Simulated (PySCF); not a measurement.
# LiH: from the state search to spectroscopic constants

One job finds the state of LiH, follows it along the bond with each method and fits the curves.

Method: Li 6-311G(d,p), H 6-311G(d,p), no relativity; program: PySCF 2.14.0.

## (1) The job

Settings of the job:

| Item | Value |
| --- | --- |
| atoms | Li, H |
| charge | 0 |
| basis | Li 6-311G(d,p), H 6-311G(d,p) |
| Hamiltonian | no relativity |
| basis functions | 24 |
| electrons treated | 4 |
| masses in u | 7.0160, 1.0078 |
| levels | PBE0, PBE, r²SCAN, B3LYP, TPSS, BP86, HSE06, HF, MP2, SCS-MP2, CCSD, CCSD(T) |
| grid | 80 radial by 434 angular points |
| occupations | held fixed by the projection of orbital angular momentum |
| dissociation limit | Li + H, each in its ground configuration |
| starting distance in angstrom | 1.605 |
| values of 2S to try | 0, 2 |

Launch:

```bash
$ OMP_NUM_THREADS=1 python dia.py task.json out
```

After this run come: PBE0 along the bond; Higher solutions at PBE0; PBE (GGA); r²SCAN (meta-GGA); B3LYP; TPSS; BP86; HSE06 (range-separated hybrid); RHF (mean field); Adding correlation.

Before running it: what results should come out? Wanted: for each run, Re; ωe; De; μ.

**Answer**, as computed:

Lowest PBE0 solution found, without spin–orbit coupling: ¹Σ⁺ (singlet), closed shell. The other levels ran on it alone.

```csv
level,Re (Å),ωe (cm⁻¹),De (eV),μ (D)
RHF,1.607,1431,1.47,-6.03
RHF-MP2,1.594,1441,2.10,n/a
RHF-SCS-MP2,1.593,1442,2.22,n/a
RHF-CCSD,1.595,1415,2.31,n/a
RHF-CCSD(T),1.595,1415,2.31,n/a
PBE,1.607,1372,2.31,-5.62
BP86,1.609,1368,2.52,-5.71
TPSS,1.598,1402,2.56,-5.74
r²SCAN,1.606,1396,2.40,-5.86
B3LYP,1.592,1413,2.52,-5.70
PBE0,1.600,1405,2.28,-5.75
HSE06,1.600,1403,2.29,-5.76
measured,1.5957,1405.65,n/a,n/a
```

De is counted to Li + H in their ground configurations. A positive dipole means Li(−)H(+).

Measured values: Huber and Herzberg, Constants of Diatomic Molecules, 1979.

Differences from the measured constants:

| level | Re (mÅ) | ωe (%) |
| --- | --- | --- |
| RHF | +11 | +1.8 |
| RHF-MP2 | -2 | +2.5 |
| RHF-SCS-MP2 | -3 | +2.6 |
| RHF-CCSD | 0 | +0.7 |
| RHF-CCSD(T) | 0 | +0.6 |
| PBE | +12 | -2.4 |
| BP86 | +13 | -2.7 |
| TPSS | +3 | -0.3 |
| r²SCAN | +10 | -0.7 |
| B3LYP | -3 | +0.5 |
| PBE0 | +4 | -0.1 |
| HSE06 | +5 | -0.2 |

In words: Against the measured constants, the bond length is nearest at RHF-CCSD and RHF-CCSD(T) (0 mÅ) and farthest at BP86 (+13 mÅ); the wavenumber is nearest at PBE0 (-0.1 %) and farthest at BP86 (-2.7 %). In a basis this small the correlated methods are far from their limit, so the ranking is that of method and basis together. Of the levels with a De here, RHF gives the least (1.47 eV) and TPSS the most (2.56 eV).

**Sources of the measured values.**

From Huber and Herzberg, Constants of Diatomic Molecules, 1979, for the gas: bond length Re 1.5957 Å; harmonic wavenumber ωe 1405.65 cm⁻¹.
